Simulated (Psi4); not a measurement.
# BHLYP/aug-cc-pVDZ run of CH2F2 (difluoromethane)

What is the energy change on altering one bond length of CH2F2 (difluoromethane) at BHLYP/aug-cc-pVDZ? 

Program for the calculation: Psi4 1.11.

**The experiment to reproduce.**

NIST CCCBDB quotes, for the gas: dipole moment 1.97 D.

How close the calculation comes is told below.

## Step 1: Starting point

The species is CH2F2 (5 atoms), meant as a singlet with charge 0. SMILES: `FCF`. The shape is that of a PBE0-D4/def2-TZVP optimisation.

Bond lengths: F1–C2 1.351 Å, C2–F3 1.351 Å, C2–H4 1.093 Å, C2–H5 1.094 Å. Angles: F1–C2–F3 108.6°, F1–C2–H4 108.8°, F1–C2–H5 108.8°, F3–C2–H4 108.8°, F3–C2–H5 108.8°, H4–C2–H5 113.0°.

## Step 2: Energy and forces at BHLYP/aug-cc-pVDZ

Contents of calc.in:

```
memory 1.6 GB

molecule system {
  0 1
  F
  C 1 1.351443
  F 2 1.351453 1 108.62521
  H 2 1.093418 1 108.77661 3 118.2484
  H 2 1.093533 4 113.03468 3 120.9194
  symmetry c1
}

set basis aug-cc-pVDZ
set puream true
set e_convergence 1e-09
set d_convergence 1e-08
set scf_type pk
set dft_radial_points 99
set dft_spherical_points 590

result, w = gradient("bhhlyp", return_wfn=True)
oeprop(w, "DIPOLE", "LOWDIN_CHARGES", "MULLIKEN_CHARGES", title="BHHLYP")
```

Command:

```bash
psi4 -n 1 calc.in calc.out
```

calc.out:

```text
[...]
  Running in c1 symmetry.
[...]
  Nuclear repulsion =   77.468209563384647
[...]
  Multiplicity = 1
[...]
  Nalpha       = 13
  Nbeta        = 13
[...]
    Number of basis functions: 87
[...]
   @RKS iter   1:  -238.87853012847359   -4.31401e-01   3.81416e-03 DIIS/ADIIS
[...]
   @RKS iter   9:  -238.91848105172261   -2.50964e-11   9.05501e-09 DIIS
[...]
    Orbital Energies [Eh]
    ---------------------
    Doubly Occupied:
       1A    -25.346044     2A    -25.346035     3A    -10.769052
       4A     -1.431278     5A     -1.372274     6A     -0.824911
       7A     -0.652335     8A     -0.648112     9A     -0.643337
      10A     -0.533363    11A     -0.509670    12A     -0.507119
      13A     -0.432564
[...]
  @RKS Final Energy:  -238.91848105172261
   => Energetics <=
    Nuclear Repulsion Energy =             77.4682095633846473
    One-Electron Energy =                -484.6693319055084430
    Two-Electron Energy =                 182.2850438000853899
    DFT Exchange-Correlation Energy =     -14.0024025096842184
    Empirical Dispersion Energy =           0.0000000000000000
    VV10 Nonlocal Energy =                  0.0000000000000000
    Total Energy =                       -238.9184810517226083
[...]
  -Total Gradient:
     Atom            X                  Y                   Z
    ------   -----------------  -----------------  -----------------
       1       -0.000003500837     0.001189096052     0.001101311033
       2        0.000075144042    -0.006024079325    -0.004339889991
       3       -0.000005102786     0.001425713408     0.000778533412
       4        0.001895939963     0.001691852829     0.001219632658
       5       -0.001962489134     0.001720061797     0.001242312394
[...]
 Multipole Moments:
 ------------------------------------------------------------------------------------
     Multipole            Electronic (a.u.)      Nuclear  (a.u.)        Total (a.u.)
 ------------------------------------------------------------------------------------
 L = 1.  Multiply by 2.5417464519 to convert [e a0] to [Debye]
 Dipole X            :          0.0001717           -0.0001513            0.0000204
 Dipole Y            :         -1.4667353            2.1214717            0.6547363
 Dipole Z            :         -1.0535571            1.5237982            0.4702411
 Magnitude           :                                                    0.8061057
[...]
  Mulliken Charges: (a.u.)
   Center  Symbol    Alpha    Beta     Spin     Total
       1     F     4.70990  4.70990  0.00000 -0.41979
       2     C     2.31204  2.31204  0.00000  1.37591
       3     F     4.70991  4.70991  0.00000 -0.41981
       4     H     0.63414  0.63414  0.00000 -0.26827
       5     H     0.63402  0.63402  0.00000 -0.26803
   Total alpha = 13.00000, Total beta = 13.00000, Total charge =  0.00000
  Lowdin Charges: (a.u.)
   Center  Symbol    Alpha    Beta     Spin     Total
       1     F     4.47827  4.47827  0.00000  0.04346
[...]
```

It took 19 s on 1 thread of AMD EPYC 7R43 (Zen 3), shared host; peak memory 1.1 GiB.

## Step 3: The distorted shape: a single-point energy at BHLYP/aug-cc-pVDZ

Contents of ch2f2.xyz:

```xyz
5
CH2F2
F     -1.259544    -0.866143     1.452876
C     -0.176144    -1.074243     0.672276
F      0.904256    -1.236543     1.467776
H     -0.328944    -1.990243     0.095076
H      0.165300     0.864200    -0.711100
```

Contents of ch2f2_ase.py:

```python
import numpy as np
from ase.calculators.psi4 import Psi4
from ase.io import read

mol = read('ch2f2.xyz')
calc = Psi4(atoms=mol, method='bhhlyp', basis='aug-cc-pVDZ', memory='1600MB', num_threads=1, charge=0, multiplicity=1, label='calc')
calc.psi4.set_options({'puream': True, 'e_convergence': 1e-09, 'd_convergence': 1e-08, 'scf_type': 'pk', 'dft_radial_points': 99, 'dft_spherical_points': 590})
mol.calc = calc

print(f'energy: {mol.get_potential_energy():.6f} eV')
```

Command:

```bash
python ch2f2_ase.py
```

calc.dat:

```text
[...]
  Running in c1 symmetry.
[...]
  Nuclear repulsion =   74.049094938264716
[...]
  Multiplicity = 1
[...]
  Nalpha       = 13
  Nbeta        = 13
[...]
    Number of basis functions: 87
[...]
   @RKS iter   1:  -238.64766067343643   -4.72830e-01   4.26782e-03 DIIS/ADIIS
[...]
   @RKS iter  11:  -238.72604392725077   -1.98952e-12   7.61224e-09 DIIS
[...]
    Orbital Energies [Eh]
    ---------------------
    Doubly Occupied:
       1A    -25.388149     2A    -25.388142     3A    -10.839843
       4A     -1.464685     5A     -1.406363     6A     -0.828950
       7A     -0.680285     8A     -0.676351     9A     -0.626041
      10A     -0.561128    11A     -0.540088    12A     -0.522058
      13A     -0.316514
[...]
  @RKS Final Energy:  -238.72604392725077
   => Energetics <=
    Nuclear Repulsion Energy =             74.0490949382647159
    One-Electron Energy =                -477.0912335529351367
    Two-Electron Energy =                 178.1892543218060609
    DFT Exchange-Correlation Energy =     -13.8731596343864236
    Empirical Dispersion Energy =           0.0000000000000000
    VV10 Nonlocal Energy =                  0.0000000000000000
    Total Energy =                       -238.7260439272507710
[...]
 Multipole Moments:
 ------------------------------------------------------------------------------------
     Multipole            Electronic (a.u.)      Nuclear  (a.u.)        Total (a.u.)
 ------------------------------------------------------------------------------------
 L = 1.  Multiply by 2.5417464519 to convert [e a0] to [Debye]
 Dipole X            :         -0.2659488            0.1797082           -0.0862406
 Dipole Y            :         -1.4322332            0.9157335           -0.5164997
 Dipole Z            :          2.9995706           -3.3184722           -0.3189016
 Magnitude           :                                                    0.6131130
[...]
```

The script printed:

```text
energy: -6496.066535 eV
```

Run time: 15 s. Hardware: 1 thread of AMD EPYC 7R43 (Zen 3), shared host; peak memory 1 GiB.

## Step 4: Summary of results

Level: BHLYP/aug-cc-pVDZ.

| quantity | value |
| --- | --- |
| first shape: total energy | -238.91848 Eh |
| first shape: dipole moment | 2.05 D |
| first shape: HOMO energy | -11.77 eV |
| first shape: LUMO energy | 0.22 eV |
| first shape: HOMO–LUMO gap | 11.99 eV |
| first shape: largest force on an atom | 0.382 eV/Å |
| distorted shape: total energy | -238.72604 Eh |
| distorted shape: dipole moment | 1.56 D |
| distorted shape: HOMO energy | -8.61 eV |
| distorted shape: LUMO energy | -2.95 eV |
| distorted shape: HOMO–LUMO gap | 5.66 eV |
| energy change with the C2–H5 bond stretched from 1.094 to 2.406 Å | 5.236 eV |

In words: With the C2–H5 bond stretched from 1.094 to 2.406 Å the energy rises by 5.24 eV (505 kJ/mol). The first shape isn't relaxed at this level, so the change isn't measured from a minimum. A restricted reference can't describe the breaking bond well at this length. The largest force (first shape) is 0.38 eV/Å: the shape isn't a stationary point for this species at this level. Mulliken charges (first shape) run from -0.42 on F3 to +1.38 on C2; in a basis this large or diffuse they mean little. Experiment gives 1.97 D for the dipole moment (NIST CCCBDB), so the computed value is 0.08 D (4 %) too high.
